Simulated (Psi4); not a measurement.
**C2H4F2 (1,1-difluoroethane): HF/6-311+G(d,p)**

Aim: the vertical ionisation energy of C2H4F2 (1,1-difluoroethane) at HF/6-311+G**, from 2 runs. 

Program for the calculation: Psi4 1.11.

2 further runs of the same task are left out: 2 set aside as unsound or not needed.

**Experimental background.**

NIST CCCBDB quotes, for the gas: dipole moment 2.27 D.

The results are compared with them further down.

### 1 The system as given

C2H4F2: 8 atoms, total charge 0, spin state singlet. As SMILES, `CC(F)F`. The shape is that of a PBE0-D4/def2-TZVP optimisation.

Bond lengths: C1–C2 1.497 Å, C2–F3 1.361 Å, C2–F4 1.361 Å, C1–H5 1.091 Å, C1–H6 1.091 Å, C1–H7 1.090 Å, C2–H8 1.095 Å. Some angles: C1–C2–F3 110.3°, C1–C2–F4 110.3°, F3–C2–F4 107.0°, C1–C2–H8 114.0°, F3–C2–H8 107.5°, F4–C2–H8 107.5°, C2–C1–H5 109.4°, C2–C1–H6 109.9°, C2–C1–H7 109.9°, H5–C1–H6 109.3°.

### 2 Energy and gradient at HF/6-311+G(d,p)

c2h4f2.inp reads:

```
memory 1600 MB

molecule geom {
  C
  C 1 R2
  F 2 R3 1 A3
  F 2 R4 3 A4 1 D4
  H 1 R5 2 A5 3 D5
  H 1 R6 5 A6 2 D6
  H 1 R7 6 A7 5 D7
  H 2 R8 3 A8 4 D8

  R2 = 1.497153
  R3 = 1.360582
  A3 = 110.30092
  R4 = 1.36068
  A4 = 107.00015
  D4 = 119.98769
  R5 = 1.090884
  A5 = 109.42449
  D5 = 58.94409
  R6 = 1.090536
  A6 = 109.31004
  D6 = 120.3418
  R7 = 1.090462
  A7 = 109.05813
  D7 = -119.46849
  R8 = 1.095098
  A8 = 107.46292
  D8 = 115.15348
  symmetry c1
  no_reorient
  no_com
}

set basis 6-311+G**
set puream true
set e_convergence 1e-09
set d_convergence 1e-08
set scf_type pk

e_tot, wfn = gradient('hf', return_wfn=True)
oeprop(wfn, 'QUADRUPOLE', 'MULLIKEN_CHARGES', 'LOWDIN_CHARGES')
print_variables()
```

Started as:

```
$ psi4 c2h4f2.inp c2h4f2.out -n 1
```

c2h4f2.out:

```text
[...]
  Running in c1 symmetry.
[...]
  Nuclear repulsion =  132.710588989143417
[...]
  Multiplicity = 1
[...]
  Nalpha       = 17
  Nbeta        = 17
[...]
    Number of basis functions: 112
[...]
   @RHF iter   1:  -276.92673488366108   -5.66972e-01   4.12466e-03 DIIS/ADIIS
[...]
   @RHF iter  11:  -277.02958904544647   -2.38742e-12   3.30273e-09 DIIS
[...]
  @RHF Final Energy:  -277.02958904544647
   => Energetics <=
    Nuclear Repulsion Energy =            132.7105889891434174
    One-Electron Energy =                -646.8671531883443322
    Two-Electron Energy =                 237.1269751537544721
    Total Energy =                       -277.0295890454464711
[...]
  -Total Gradient:
     Atom            X                  Y                   Z
    ------   -----------------  -----------------  -----------------
       1        0.001265750880     0.000831397199     0.006017698146
       2        0.000696736155     0.000351415410    -0.013393815076
       3        0.001386853784    -0.014297989406     0.004449801221
       4       -0.012011109905     0.007961983363     0.004457624315
       5       -0.004123557650    -0.002497229844    -0.001203950713
       6        0.003876955187    -0.001983151797    -0.001912766933
       7        0.000065062840     0.004314122180    -0.001899573742
       8        0.008843308708     0.005319452895     0.003484982783
[...]
 Multipole Moments:
 ------------------------------------------------------------------------------------
     Multipole            Electronic (a.u.)      Nuclear  (a.u.)        Total (a.u.)
 ------------------------------------------------------------------------------------
 L = 1.  Multiply by 2.5417464519 to convert [e a0] to [Debye]
 Dipole X            :         -1.7948527            2.4446374            0.6497847
 Dipole Y            :         -1.0787672            1.4691271            0.3903599
 Dipole Z            :          4.8512036           -5.5703105           -0.7191069
 Magnitude           :                                                    1.0448520
 L = 2.  Multiply by 1.3450342976 to convert [e a0^2] to [Debye ang]
 Quadrupole XX       :        -57.2091627           40.2148016          -16.9943611
 Quadrupole XY       :         26.8551162          -25.4390675            1.4160486
[...]
  Mulliken Charges: (a.u.)
   Center  Symbol    Alpha    Beta     Spin     Total
       1     C     3.17877  3.17877  0.00000 -0.35755
       2     C     2.89299  2.89299  0.00000  0.21402
       3     F     4.60781  4.60781  0.00000 -0.21561
       4     F     4.60785  4.60785  0.00000 -0.21570
       5     H     0.42348  0.42348  0.00000  0.15304
       6     H     0.42784  0.42784  0.00000  0.14432
       7     H     0.42782  0.42782  0.00000  0.14436
       8     H     0.43344  0.43344  0.00000  0.13312
   Total alpha = 17.00000, Total beta = 17.00000, Total charge = -0.00000
[...]
```

It took 5.4 s on 1 thread of AMD EPYC 9R45 (Zen 5), shared host; peak memory 0.49 GiB.

### 3 The doublet cation at the same level

job.py reads:

```python
import psi4

psi4.set_memory(1600000000)
psi4.set_num_threads(1)
psi4.set_output_file('psi4.out', False)

geom = psi4.geometry("""
1 2
C      0.003300     0.777600     0.023300
C     -0.052000    -0.718200    -0.008200
F      0.925500    -1.243400     0.779100
F      0.168200    -1.172100    -1.271900
H      0.981400     1.111900    -0.325400
H     -0.157200     1.132800     1.041800
H     -0.771000     1.190600    -0.624000
H     -1.006100    -1.136400     0.329500
units angstrom
symmetry c1
no_reorient
no_com
""")

psi4.set_options({
    'reference': 'uhf',
    'puream': True,
    'e_convergence': 1e-09,
    'd_convergence': 1e-08,
    'scf_type': 'pk',
    'maxiter': 200,
})

E, wfn = psi4.gradient('scf/6-311+G**', return_wfn=True)
print('gradient / Eh bohr^-1')
print(E.np.round(6))
print(f'energy = {wfn.energy():.10f} Eh')
```

Started as:

```
$ python job.py
```

psi4.out, shortened:

```text
[...]
  Running in c1 symmetry.
[...]
  Nuclear repulsion =  132.710581920423635
[...]
  Multiplicity = 2
[...]
  Nalpha       = 17
  Nbeta        = 16
[...]
    Number of basis functions: 112
[...]
   @UHF iter   1:  -276.42368201879816   -6.39191e-02   4.33221e-03 DIIS/ADIIS
[...]
   @UHF iter  22:  -276.55935721295549   -1.16529e-11   5.61510e-09 DIIS
[...]
   @S^2 Observed:                7.654439313E-01
[...]
  @UHF Final Energy:  -276.55935721295549
   => Energetics <=
    Nuclear Repulsion Energy =            132.7105819204236354
    One-Electron Energy =                -636.7382808959364411
    Two-Electron Energy =                 227.4683417625573156
    Total Energy =                       -276.5593572129554900
  UHF NO Occupations:
  HONO-2 :   15  A 1.9984718
  HONO-1 :   16  A 1.9961197
[...]
 Multipole Moments:
 ------------------------------------------------------------------------------------
     Multipole            Electronic (a.u.)      Nuclear  (a.u.)        Total (a.u.)
 ------------------------------------------------------------------------------------
 L = 1.  Multiply by 2.5417464519 to convert [e a0] to [Debye]
 Dipole X            :        -16.8854774           16.2482432           -0.6372342
 Dipole Y            :         36.3162411          -36.0639113            0.2523297
 Dipole Z            :          7.6523633           -7.4128287            0.2395346
 Magnitude           :                                                    0.7260266
[...]
  -Total Gradient:
     Atom            X                  Y                   Z
    ------   -----------------  -----------------  -----------------
       1        0.026447008876    -0.130969384830    -0.014363430605
       2       -0.129324073947     0.168458690202     0.053646658577
       3        0.060313987002    -0.036535283036     0.042604125434
       4        0.017368578307    -0.032503984799    -0.073732602023
       5       -0.006550259380     0.023053351387     0.003224982383
       6        0.001498441299     0.012129608212     0.001809956352
       7        0.000275803666     0.012238311899    -0.001573693397
       8        0.029970514176    -0.015871309035    -0.011615996722
[...]
```

The script printed:

```text
gradient / Eh bohr^-1
[[ 0.026447 -0.130969 -0.014363]
 [-0.129324  0.168459  0.053647]
 [ 0.060314 -0.036535  0.042604]
 [ 0.017369 -0.032504 -0.073733]
 [-0.00655   0.023053  0.003225]
 [ 0.001498  0.01213   0.00181 ]
 [ 0.000276  0.012238 -0.001574]
 [ 0.029971 -0.015871 -0.011616]]
energy = -276.5593572130 Eh
```

Wall time 6.3 s (1 thread of AMD EPYC 9R45 (Zen 5), shared host); peak memory 0.49 GiB.

### 4 Summary of results

Level: HF/6-311+G**.

```
                                          quantity          value
                      singlet C2H4F2: total energy  -277.02959 Eh
                     singlet C2H4F2: dipole moment         2.66 D
                       singlet C2H4F2: HOMO energy      -14.12 eV
                       singlet C2H4F2: LUMO energy        1.88 eV
                     singlet C2H4F2: HOMO–LUMO gap       16.00 eV
          singlet C2H4F2: largest force on an atom     0.776 eV/Å
                      doublet cation: total energy  -276.55936 Eh
doublet cation: HOMO energy (highest over α and β)      -22.63 eV
 doublet cation: LUMO energy (lowest over α and β)      -11.45 eV
                              doublet cation: ⟨S²⟩          0.765
          doublet cation: largest force on an atom    11.264 eV/Å
vertical ionisation energy (to the doublet cation)      12.796 eV
```

**Reading.** Removing an electron at fixed nuclei costs 12.80 eV (1235 kJ/mol). The largest force (singlet C2H4F2) is 0.78 eV/Å: the shape isn't a stationary point for this species at this level. The negative HOMO energy of the first species, 14.12 eV, lies 1.33 eV above that difference. Mulliken charges (singlet C2H4F2) run from -0.36 on C1 to +0.21 on C2; in a basis this large or diffuse they mean little. At HF/6-311+G**: Experiment gives 2.27 D for the dipole moment (NIST CCCBDB), so the computed value is 0.39 D (17 %) too high.
